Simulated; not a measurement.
**C3H7NO: one molecule under many settings**

Aim: run C3H7NO under a spread of inputs, and see what each costs and gives.

The runs use an electronic-structure code, Gaussian basis; the settings change from run to run.

### Step 1. The geometry

An earlier PBE0-D4 in a triple-zeta def2 set relaxation fixed the geometry.

SMILES `C/N=C/OC`, 12 atoms, charge 0, spin multiplicity 1.

Atoms are counted from 1 here; the program's logs count them from 0.

Bond lengths: C1–N2 1.439 Å, C1–H6 1.093 Å, C1–H7 1.093 Å, C1–H8 1.100 Å, N2–C3 1.256 Å, C3–O4 1.334 Å, C3–H9 1.095 Å, O4–C5 1.420 Å, C5–H10 1.088 Å, C5–H11 1.092 Å, C5–H12 1.092 Å. Angles: N2–C1–H6 109.7°, N2–C1–H7 109.7°, N2–C1–H8 113.8°, H6–C1–H7 106.9°, H6–C1–H8 108.3°, H7–C1–H8 108.3°, C1–N2–C3 117.6°, N2–C3–O4 124.1°, N2–C3–H9 125.5°, O4–C3–H9 110.4°, C3–O4–C5 115.6°, O4–C5–H10 105.9°, O4–C5–H11 110.7°, O4–C5–H12 110.7°, H10–C5–H11 110.6°, H10–C5–H12 110.6°, H11–C5–H12 108.4°.

### Step 2. HSE06/def2-TZVPD

Set apart from the defaults: finite nuclei.

File in.yaml:

```yaml
crystal:
  periodic: [false, false, false]
  atoms:
    - {symbol: C, position_ang: [-0.192071, 1.809765, 0.905647]}
    - {symbol: N, position_ang: [-0.273641, 0.529863, 0.253662]}
    - {symbol: C, position_ang: [0.802585, -0.074072, 0.022234]}
    - {symbol: O, position_ang: [0.878899, -1.264699, -0.573686]}
    - {symbol: C, position_ang: [-0.361405, -1.843585, -0.951146]}
    - {symbol: H, position_ang: [-0.759929, 1.784341, 1.839725]}
    - {symbol: H, position_ang: [-0.652843, 2.574722, 0.274650]}
    - {symbol: H, position_ang: [0.836263, 2.125259, 1.135302]}
    - {symbol: H, position_ang: [1.803883, 0.291324, 0.275057]}
    - {symbol: H, position_ang: [-0.116583, -2.796490, -1.416185]}
    - {symbol: H, position_ang: [-0.890156, -1.196993, -1.654304]}
    - {symbol: H, position_ang: [-0.997901, -1.994535, -0.076957]}
basis:
  gaussian: {orbitals: def2-TZVPD, nuclear_model: gaussian}
hamiltonian: {xc: {name: HSE06}}
output: {forces: true}
```

The run is started by

```bash
> dft run in.yaml --threads 4 --pin off --events-out ev --progress --plain --max-ram 10444MiB
```

Output, cut to the lines that bear on the results:

```text
Functional definition: HSE06
  name "HSE06"
  cite "Heyd, Scuseria & Ernzerhof, J. Chem. Phys. 118, 8207 (2003) doi:10.1063/1.1564060"
  cite "Krukau, Vydrov, Izmaylov & Scuseria, J. Chem. Phys. 125, 224106 (2006) doi:10.1063/1.2404663"
  cite "Heyd & Scuseria, J. Chem. Phys. 120, 7274 (2004) doi:10.1063/1.1668634"
  cite "Ernzerhof & Perdew, J. Chem. Phys. 109, 3313 (1998) doi:10.1063/1.476928"
  cite "Perdew, Burke & Ernzerhof, Phys. Rev. Lett. 77, 3865 (1996) doi:10.1103/PhysRevLett.77.3865"
  parent pbe
[...]
  # The whole range is PBE's own exchange, as in plane waves. The composition of these papers is wPBEh.
[...]
1242 factors; their error is unknown
180 factors; integrals over basis functions are off by at most 3.9e-7 eV
[...]
mean field -6755.99094786 eV, -248.2780879587 hartree, gradient 3.0e-5 eV, S^2 0.000000; 0 other end points of the search recorded, 0 dependent functions left out
[...]
reference -6755.99100026 eV, -248.2780898842 hartree; 20, 20 occupied and 231, 231 virtual orbitals, 1242 factors
Total energy: -6755.99100026 eV, -248.2780898842 hartree
Atom 0 at    -0.192071     1.809765     0.905647 Å, force    -0.002444     0.024479     0.011168 eV/Å
Atom 1 at    -0.273641     0.529863     0.253662 Å, force    -0.023327     0.019077     0.008608 eV/Å
Atom 2 at     0.802585    -0.074072     0.022234 Å, force     0.040964    -0.005389     0.000289 eV/Å
Atom 3 at     0.878899    -1.264699    -0.573686 Å, force     0.004473    -0.016142    -0.008946 eV/Å
Atom 4 at    -0.361405    -1.843585    -0.951146 Å, force    -0.012530    -0.024120    -0.012051 eV/Å
Atom 5 at    -0.759929     1.784341     1.839725 Å, force    -0.003898     0.001156     0.004075 eV/Å
Atom 6 at    -0.652843     2.574722     0.274650 Å, force    -0.003554     0.004221    -0.001590 eV/Å
Atom 7 at     0.836263     2.125259     1.135302 Å, force     0.002039     0.001140     0.000858 eV/Å
Atom 8 at     1.803883     0.291324     0.275057 Å, force     0.000662     0.004151     0.002554 eV/Å
Atom 9 at    -0.116583    -2.796490    -1.416185 Å, force    -0.000444    -0.003328    -0.001773 eV/Å
Atom 10 at    -0.890156    -1.196993    -1.654304 Å, force    -0.000595    -0.000231    -0.006347 eV/Å
Atom 11 at    -0.997901    -1.994535    -0.076957 Å, force    -0.001346    -0.005014     0.003154 eV/Å
Dipole moment:     0.048706     0.036456     0.021638 e Å
```

It took 4.4 s on 4 threads of Arm Neoverse V1, shared host; peak memory 0.69 GiB.

Largest force 0.041 eV/Å, dipole 0.31 D.

### Step 3. B97/def2-TZVPP

Options: charge +1, multiplicity 2.

in.yaml, as its differences from that of step 2:

```diff
@@ -16,4 +16,5 @@
 basis:
-  gaussian: {orbitals: def2-TZVPD, nuclear_model: gaussian}
-hamiltonian: {xc: {name: HSE06}}
-output: {forces: true}
+  gaussian: {orbitals: def2-TZVPP}
+total_charge: 1
+magnetization: {spin_polarized: true, initial_magnetization: 1}
+hamiltonian: {xc: {name: B97}}
```

Launched as before.

Output, cut to the lines that bear on the results:

```text
Functional definition: B97
  name "B97"
  cite "Becke, J. Chem. Phys. 107, 8554 (1997) doi:10.1063/1.475007"
[...]
      + integral(e_c_pw_opposite_spin*poly(b97_u_opposite, cos0, cos1, cos2))
1259 factors; their error is unknown
[...]
mean field -6752.50876814 eV, -248.1501202145 hartree, gradient 7.1e-6 eV, S^2 0.762606; 2 other end points of the search recorded, 0 dependent functions left out
reference -6752.50879441 eV, -248.1501211797 hartree; 20, 19 occupied and 233, 234 virtual orbitals, 1259 factors
Total energy: -6752.50879441 eV, -248.1501211797 hartree
```

Wall time 35 s (4 threads of Arm Neoverse V1, shared host); peak memory 1.1 GiB.

⟨S²⟩ 0.763.

### Step 4. BHLYP/pcseg-2

Options: density fitting with def2-universal-jkfit, relativity set to none.

in.yaml, as its differences from that of step 3:

```diff
@@ -16,5 +16,3 @@
 basis:
-  gaussian: {orbitals: def2-TZVPP}
-total_charge: 1
-magnetization: {spin_polarized: true, initial_magnetization: 1}
-hamiltonian: {xc: {name: B97}}
+  gaussian: {orbitals: pcseg-2, fitting: {mean_field: def2-universal-jkfit}}
+hamiltonian: {xc: {name: BHLYP}, pseudopotentials: {relativity: none}}
```

Launched as before.

Output:

```text
Functional definition: BHLYP
  name "BHLYP"
  cite "Becke, J. Chem. Phys. 98, 1372 (1993) doi:10.1063/1.464304"
  cite "Becke, Phys. Rev. A 38, 3098 (1988) doi:10.1103/PhysRevA.38.3098"
  cite "Lee, Yang & Parr, Phys. Rev. B 37, 785 (1988) doi:10.1103/PhysRevB.37.785"
  parameter a = 0.5
  exchange = (1 - a)*b88_x + a*exact_x
  correlation = lyp_c
505 factors; integrals over basis functions are off by at most 1.1e0 eV
mean field evaluation 1: about -6754.1566 eV, gradient 5.3e1 eV
mean field evaluation 2: about -6754.3026 eV, gradient 5.2e1 eV
mean field evaluation 4: about -6760.1163 eV, gradient 3.2e0 eV
mean field evaluation 8: about -6760.1352 eV, gradient 6.0e-2 eV
mean field -6760.13524030 eV, -248.4303878967 hartree, gradient 4.0e-5 eV, S^2 0.000000; 0 other end points of the search recorded, 0 dependent functions left out
reference -6760.13544526 eV, -248.4303954290 hartree; 20, 20 occupied and 228, 228 virtual orbitals, 505 factors
Total energy: -6760.13544526 eV, -248.4303954290 hartree
```

It took 1.9 s on 4 threads of Arm Neoverse V1, shared host; peak memory 0.32 GiB.

### Step 5. B97/cc-pVDZ

Set apart from the defaults: charge +1, multiplicity 2, a point charge of 0.50 e beside it.

in.yaml, as its differences from that of step 4:

```diff
@@ -16,3 +16,6 @@
 basis:
-  gaussian: {orbitals: pcseg-2, fitting: {mean_field: def2-universal-jkfit}}
-hamiltonian: {xc: {name: BHLYP}, pseudopotentials: {relativity: none}}
+  gaussian: {orbitals: cc-pVDZ, point_charges: [{charge: 0.50, position_ang: [5.630, 0.930, -0.293]}]}
+total_charge: 1
+magnetization: {spin_polarized: true, initial_magnetization: 1}
+hamiltonian: {xc: {name: B97}}
+output: {forces: true}
```

Launched as before.

Output, cut to the lines that bear on the results:

```text
Functional definition: B97
  name "B97"
  cite "Becke, J. Chem. Phys. 107, 8554 (1997) doi:10.1063/1.475007"
[...]
      + integral(e_c_pw_opposite_spin*poly(b97_u_opposite, cos0, cos1, cos2))
957 factors; integrals over basis functions are off by at most 1.1e-3 eV
[...]
mean field -6748.98473588 eV, -248.0206144175 hartree, gradient 5.7e-8 eV, S^2 0.762269; 2 other end points of the search recorded, 0 dependent functions left out
[...]
reference -6748.98475700 eV, -248.0206151935 hartree; 20, 19 occupied and 85, 86 virtual orbitals, 957 factors
Total energy: -6748.98475700 eV, -248.0206151935 hartree
Atom 0 at    -0.192071     1.809765     0.905647 Å, force     1.091849    -0.637695    -0.265395 eV/Å
Atom 1 at    -0.273641     0.529863     0.253662 Å, force    -3.354816     2.106833     0.692423 eV/Å
Atom 2 at     0.802585    -0.074072     0.022234 Å, force     3.965940    -2.291004    -0.794874 eV/Å
Atom 3 at     0.878899    -1.264699    -0.573686 Å, force    -0.402800     1.678502     0.800469 eV/Å
Atom 4 at    -0.361405    -1.843585    -0.951146 Å, force    -0.537836    -1.177401    -0.550378 eV/Å
Atom 5 at    -0.759929     1.784341     1.839725 Å, force    -0.645631    -0.052174     0.365836 eV/Å
Atom 6 at    -0.652843     2.574722     0.274650 Å, force    -0.628760     0.236066    -0.309818 eV/Å
Atom 7 at     0.836263     2.125259     1.135302 Å, force     0.195858    -0.007194     0.065507 eV/Å
Atom 8 at     1.803883     0.291324     0.275057 Å, force     0.261125     0.039916     0.015649 eV/Å
Atom 9 at    -0.116583    -2.796490    -1.416185 Å, force     0.116994    -0.242073    -0.112727 eV/Å
Atom 10 at    -0.890156    -1.196993    -1.654304 Å, force    -0.119438     0.330173    -0.235607 eV/Å
Atom 11 at    -0.997901    -1.994535    -0.076957 Å, force    -0.158959    -0.011615     0.350763 eV/Å
Dipole moment:    -0.102803     0.180836     0.102791 e Å
```

Run time: 16 s. Hardware: 4 threads of Arm Neoverse V1, shared host; peak memory 0.36 GiB.

Largest force 4.649 eV/Å, ⟨S²⟩ 0.762.

### Step 6. revPBE/cc-pVTZ-DK

This run has charge -1, multiplicity 2, restricted open-shell orbitals, a point charge of -1.00 e beside it, high accuracy, the search for lower states set to full.

in.yaml, as its differences from that of step 5:

```diff
@@ -16,6 +16,7 @@
 basis:
-  gaussian: {orbitals: cc-pVDZ, point_charges: [{charge: 0.50, position_ang: [5.630, 0.930, -0.293]}]}
-total_charge: 1
-magnetization: {spin_polarized: true, initial_magnetization: 1}
-hamiltonian: {xc: {name: B97}}
-output: {forces: true}
+  gaussian: {orbitals: cc-pVTZ-DK, point_charges: [{charge: -1.00, position_ang: [5.773, -0.451, 0.492]}]}
+total_charge: -1
+magnetization: {spin_polarized: false, initial_magnetization: 1}
+hamiltonian: {xc: {name: revPBE}}
+accuracy: high
+scf: {lower_state_search: full}
```

Launched as before.

Output, cut to the lines that bear on the results:

```text
Functional definition: revPBE
  name "revPBE"
  cite "Zhang & Yang, Phys. Rev. Lett. 80, 890 (1998) doi:10.1103/PhysRevLett.80.890"
  cite "Perdew, Burke & Ernzerhof, Phys. Rev. Lett. 77, 3865 (1996) doi:10.1103/PhysRevLett.77.3865"
[...]
4573 factors; integrals over basis functions are off by at most 1.3e-8 eV
[...]
mean field -6760.63789736 eV, -248.4488602029 hartree, gradient 4.7e-8 eV, S^2 0.750000; 15 other end points of the search recorded, 0 dependent functions left out
reference -6760.63790231 eV, -248.4488603851 hartree; 21, 20 occupied and 227, 228 virtual orbitals, 4573 factors
Total energy: -6760.63790231 eV, -248.4488603851 hartree
Relativity: scalar
```

Wall time 63 s (4 threads of Arm Neoverse V1, shared host); peak memory 1.9 GiB.

[end of part 1 of 2]
